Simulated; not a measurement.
# CF+ (triplet): one geometry, many settings at distance C1–F2 = 4.073 Å

What do other methods and options give for CF+ (triplet) at this geometry, and how long do they take?

Program: an electronic-structure code, Gaussian basis. Level of theory: the settings change from run to run. These are calculated values, not measurements.

19 further runs of the same task are left out: 17 that didn't finish, 2 set aside as unsound or not needed. Runs told in other sessions of the task aren't counted.

## (1) The system

The geometry derives from a PBE0/def2-TZVP stationary point (not a proven minimum). One bond is set to the value named and the two fragments are kept rigid.

2 atoms, charge 1, spin multiplicity 3.

Atoms are counted from 1 here; the program's logs count them from 0.

No contacts short enough for the rule that draws bonds.

## (2) CCSD(T) on ROHF/pcseg-2

in.yaml

```yaml
crystal:
  periodic: [false, false, false]
  atoms:
    - {symbol: C, position_ang: [0.000000, 0.000000, 0.000000]}
    - {symbol: F, position_ang: [0.000000, 0.000000, 4.073000]}
basis:
  gaussian: {orbitals: pcseg-2}
total_charge: 1
magnetization: {spin_polarized: false, initial_magnetization: 2}
correlation: {method: ccsd_t, electrons: outside_noble_gas}
scf: {omitted_lower_state_checks: [cluster_reference]}
```

On the command line:

```
$ dft run in.yaml --threads 1 --pin off --events-out ev --progress --plain --max-ram 2393MiB
```

Output (excerpt; [...] marks lines left out):

```text
Functional definition: HF
  name "HF"
  cite "Fock, Z. Phys. 61, 126 (1930) doi:10.1007/BF01340294"
  parent pbe
[...]
353 factors; integrals over basis functions are off by at most 1.7e-3 eV
[...]
mean field -3719.55775289 eV, -136.6912262120 hartree, gradient 1.3e-6 eV, S^2 2.000000; 25 other end points of the search recorded, 0 dependent functions left out
2 core orbitals not correlated: weight in the atoms' cores, before any rotation towards them, 1.000 or more for the frozen orbitals, at most 0.000 for the correlated occupied ones
reference -3719.55775289 eV, -136.6912262120 hartree; 6, 4 occupied and 52, 54 virtual orbitals, 353 factors
second order -6.61528105 eV of doubles, -0.17495643 eV of singles
cycle   1  -7.39449960 eV  change   -6.0e-1 eV  update   6.1e-2
[...]
cycle  13  -7.74960839 eV  change    1.0e-6 eV  update   1.0e-5
perturbative correction -0.12717429 eV, -0.0046735691 hartree
Total energy: -3727.43453558 eV, -136.9806926365 hartree
Checks for a lower state left out: cluster_reference
```

It took 3.9 s on 1 thread of Arm Neoverse V1, shared host.

From the report: correlation -7.8768 eV; T1 0.014; largest double amplitude 0.13.

## (3) CCSD(T) on UHF/6-31G

in.yaml

```yaml
crystal:
  periodic: [false, false, false]
  atoms:
    - {symbol: C, position_ang: [0.000000, 0.000000, 0.000000]}
    - {symbol: F, position_ang: [0.000000, 0.000000, 4.073000]}
basis:
  gaussian: {orbitals: 6-31G}
total_charge: 1
magnetization: {spin_polarized: true, initial_magnetization: 2}
correlation: {method: ccsd_t, electrons: outside_noble_gas, diis_vectors: 1}
scf: {lower_state_search: off}
output: {forces: true}
```

Same command.

Output (excerpt; [...] marks lines left out):

```text
Functional definition: HF
  name "HF"
  cite "Fock, Z. Phys. 61, 126 (1930) doi:10.1007/BF01340294"
  parent pbe
[...]
202 factors; integrals over basis functions are off by at most 1.3e-4 eV
[...]
mean field -3718.30215450 eV, -136.6450838222 hartree, gradient 4.4e-10 eV, S^2 2.001732; 1 other end points of the search recorded, 0 dependent functions left out
2 core orbitals not correlated: weight in the atoms' cores, before any rotation towards them, 1.000 or more for the frozen orbitals, at most 0.000 for the correlated occupied ones
reference -3718.30215450 eV, -136.6450838222 hartree; 6, 4 occupied and 10, 12 virtual orbitals, 202 factors
second order -2.85881297 eV of doubles, -0.00000000 eV of singles
cycle   1  -3.28200989 eV  change   -4.2e-1 eV  update   6.0e-2
[...]
cycle 157  -3.61122025 eV  change  -2.2e-12 eV  update   1.2e-9
perturbative correction -0.01868407 eV, -0.0006866268 hartree
[...]
Total energy: -3721.93205882 eV, -136.7784803454 hartree
Atom 0 at     0.000000     0.000000     0.000000 Å, force    -0.000000    -0.000000     0.029721 eV/Å
Atom 1 at     0.000000     0.000000     4.073000 Å, force     0.000000     0.000000    -0.029721 eV/Å
Dipole moment:    -0.000000    -0.000000    -2.438341 e Å
Checks for a lower state left out: starts, cluster_reference, orbital_swaps, neighbouring_geometries, increment
```

Run time: 1.5 s. Hardware: 1 thread of Arm Neoverse V1, shared host.

From the report: ⟨S²⟩ of the determinant 2.002 (pure triplet: 2.00); correlation -3.6299 eV; T1 0.004; largest double amplitude 0.14.

## (4) HF (ROHF)/6-31G

in.yaml

```yaml
crystal:
  periodic: [false, false, false]
  atoms:
    - {symbol: C, position_ang: [0.000000, 0.000000, 0.000000]}
    - {symbol: F, position_ang: [0.000000, 0.000000, 4.073000]}
basis:
  gaussian: {orbitals: 6-31G}
total_charge: 1
magnetization: {spin_polarized: false, initial_magnetization: 2}
hamiltonian: {xc: hf}
accuracy: high
output: {orbitals: {seedname: orbitals}}
```

The command is unchanged.

Output (excerpt; [...] marks lines left out):

```text
Functional definition: HF
  name "HF"
  cite "Fock, Z. Phys. 61, 126 (1930) doi:10.1007/BF01340294"
  parent pbe
[...]
311 factors; integrals over basis functions are off by at most 7.2e-9 eV
[...]
mean field -3718.27317802 eV, -136.6440189562 hartree, gradient 7.8e-9 eV, S^2 2.000000; 13 other end points of the search recorded, 0 dependent functions left out
reference -3718.27317802 eV, -136.6440189562 hartree; 8, 6 occupied and 10, 12 virtual orbitals, 311 factors
Total energy: -3718.27317802 eV, -136.6440189562 hartree
```

Wall time 0.39 s (1 thread of Arm Neoverse V1, shared host).

## (5) NEVPT2(2,8)/6-31G

in.yaml: that of step 4 with these lines changed.

```diff
@@ -9,4 +9,2 @@
 magnetization: {spin_polarized: false, initial_magnetization: 2}
-hamiltonian: {xc: hf}
-accuracy: high
-output: {orbitals: {seedname: orbitals}}
+correlation: {method: sc_nevpt2, electrons: outside_noble_gas, active_space: {window: {electrons: 2, orbitals: 8}}}
```

Same command.

Output (excerpt; [...] marks lines left out):

```text
Functional definition: HF
  name "HF"
  cite "Fock, Z. Phys. 61, 126 (1930) doi:10.1007/BF01340294"
  parent pbe
[...]
202 factors; integrals over basis functions are off by at most 1.3e-4 eV
[...]
mean field -3718.27317358 eV, -136.6440187930 hartree, gradient 4.3e-7 eV, S^2 2.000000; 21 other end points of the search recorded, 0 dependent functions left out
reference -3718.27317358 eV, -136.6440187930 hartree; 8, 6 occupied and 10, 12 virtual orbitals, 202 factors
state -3718.27317536 eV, -136.6440188586 hartree
state -3718.27317536 eV, -136.6440188586 hartree; corrected -3720.98552712 eV, -136.7436959469 hartree
[...]
WARN: 6 active orbitals are nearly empty or full. The corrections depend on them more than the energy does, and are more stable in an active space without them
Total energy: -3720.98552712 eV, -136.7436959469 hartree
```

Run time: 6.5 s. Hardware: 1 thread of Arm Neoverse V1, shared host.

From the report: 64 determinants; active occupations 1.00, 1.00, 0.00, 0.00, 0.00, 0.00, 0.00, 0.00. The report marks this result as in doubt.

## (6) CASSCF(2,7)/def2-SVPD

in.yaml

```yaml
crystal:
  periodic: [false, false, false]
  atoms:
    - {symbol: C, position_ang: [0.000000, 0.000000, 0.000000]}
    - {symbol: F, position_ang: [0.000000, 0.000000, 4.073000]}
basis:
  gaussian: {orbitals: def2-SVPD}
total_charge: 1
magnetization: {spin_polarized: false, initial_magnetization: 2}
correlation: {active_space: {window: {electrons: 2, orbitals: 7}}}
```

Same command.

Output (excerpt; [...] marks lines left out):

```text
Functional definition: HF
  name "HF"
  cite "Fock, Z. Phys. 61, 126 (1930) doi:10.1007/BF01340294"
  parent pbe
[...]
423 factors; integrals over basis functions are off by at most 4.6e-4 eV
[...]
mean field -3715.10969145 eV, -136.5277629689 hartree, gradient 2.5e-6 eV, S^2 2.000000; 20 other end points of the search recorded, 0 dependent functions left out
reference -3715.10969145 eV, -136.5277629689 hartree; 8, 6 occupied and 35, 37 virtual orbitals, 423 factors
state -3715.10973771 eV, -136.5277646692 hartree
the orbitals are reached from a further start. From the first start the search ends at -3715.10971581 eV, -136.5277638643 hartree
Total energy: -3715.10973771 eV, -136.5277646692 hartree
```

Wall time 20 s (1 thread of Arm Neoverse V1, shared host).

From the report: 49 determinants; active occupations 1.00, 1.00, 0.00, 0.00, 0.00, 0.00, 0.00.

## (7) MP2 on UHF/cc-pVDZ

in.yaml

```yaml
crystal:
  periodic: [false, false, false]
  atoms:
    - {symbol: C, position_ang: [0.000000, 0.000000, 0.000000]}
    - {symbol: F, position_ang: [0.000000, 0.000000, 4.073000]}
basis:
  gaussian: {orbitals: cc-pVDZ}
total_charge: 1
magnetization: {spin_polarized: true, initial_magnetization: 2}
correlation: {method: mp2, electrons: outside_noble_gas}
scf: {lower_state_search: light}
```

Same command.

Output (excerpt; [...] marks lines left out):

```text
Functional definition: HF
  name "HF"
  cite "Fock, Z. Phys. 61, 126 (1930) doi:10.1007/BF01340294"
  parent pbe
[...]
260 factors; integrals over basis functions are off by at most 2.7e-4 eV
[...]
mean field -3718.86479348 eV, -136.6657604234 hartree, gradient 2.4e-10 eV, S^2 2.007460; 24 other end points of the search recorded, 0 dependent functions left out
2 core orbitals not correlated: weight in the atoms' cores, before any rotation towards them, 1.000 or more for the frozen orbitals, at most 0.000 for the correlated occupied ones
reference -3718.86479348 eV, -136.6657604234 hartree; 6, 4 occupied and 20, 22 virtual orbitals, 260 factors
second order -4.95082830 eV of doubles, -0.00000000 eV of singles
Total energy: -3723.81562178 eV, -136.8477000077 hartree
```

Wall time 0.87 s (1 thread of Arm Neoverse V1, shared host).

From the report: ⟨S²⟩ of the determinant 2.007 (pure triplet: 2.00).

## (8) CASSCF(6,4)/def2-mTZVP

in.yaml

```yaml
crystal:
  periodic: [false, false, false]
  atoms:
    - {symbol: C, position_ang: [0.000000, 0.000000, 0.000000]}
    - {symbol: F, position_ang: [0.000000, 0.000000, 4.073000]}
basis:
  gaussian: {orbitals: def2-mTZVP}
total_charge: 1
magnetization: {spin_polarized: false, initial_magnetization: 2}
correlation: {active_space: {window: {electrons: 6, orbitals: 4}}}
scf: {lower_state_search: full}
output: {forces: true}
```

Same command.

Output (excerpt; [...] marks lines left out):

```text
Functional definition: HF
  name "HF"
  cite "Fock, Z. Phys. 61, 126 (1930) doi:10.1007/BF01340294"
  parent pbe
[...]
319 factors; integrals over basis functions are off by at most 9.2e-4 eV
[...]
mean field -3719.76236405 eV, -136.6987455335 hartree, gradient 1.9e-6 eV, S^2 2.000000; 32 other end points of the search recorded, 0 dependent functions left out
reference -3719.76236405 eV, -136.6987455335 hartree; 8, 6 occupied and 30, 32 virtual orbitals, 319 factors
state -3719.76239245 eV, -136.6987465769 hartree
[...]
Total energy: -3719.76239245 eV, -136.6987465769 hartree
Atom 0 at     0.000000     0.000000     0.000000 Å, force    -0.000000    -0.000000     0.030537 eV/Å
Atom 1 at     0.000000     0.000000     4.073000 Å, force     0.000000     0.000000    -0.030537 eV/Å
Dipole moment:    -0.000000    -0.000000    -2.423446 e Å
```

It took 7.5 s on 1 thread of Arm Neoverse V1, shared host.

From the report: 16 determinants; active occupations 2.00, 2.00, 1.00, 1.00.

## (9) The runs in one table

Where basis and cores are those of an earlier FCI/6-31G run (-3721.9387 eV), and the records show the same count of frozen orbitals and kind of state, the miss against it is given; a blank cell means that this couldn't be shown. † marks a result that the program doubts.

```csv
level,correlated,functions,energy (eV),from FCI (meV),time
CCSD(T) on ROHF/pcseg-2,outside noble gas,60,-3727.4345,,3.9 s
CCSD(T) on UHF/6-31G,outside noble gas,18,-3721.9321,6.7,1.5 s
HF (ROHF)/6-31G,,18,-3718.2732,3665.6,0.39 s
"NEVPT2(2,8)/6-31G †",outside noble gas,18,-3720.9855,953.2,6.5 s
"CASSCF(2,7)/def2-SVPD",,43,-3715.1097,,20 s
MP2 on UHF/cc-pVDZ,outside noble gas,28,-3723.8156,,0.87 s
"CASSCF(6,4)/def2-mTZVP",,38,-3719.7624,,7.5 s
```

## (10) Summary of results

| quantity | value |
| --- | --- |
| runs | 7 |
| quickest | HF (ROHF)/6-31G, 0.39 s |
| slowest | CASSCF(2,7)/def2-SVPD, 20 s |

Total energies in different bases, with other cores or another treatment of relativity can't be set against each other. CASSCF(2,7)/def2-SVPD took 51 times as long as HF (ROHF)/6-31G; the jobs differ in more than the method. Among the correlated runs with a miss given, it spans +7 to +953 meV. Hartree-Fock, CASSCF and CASCI lack dynamic correlation by design.
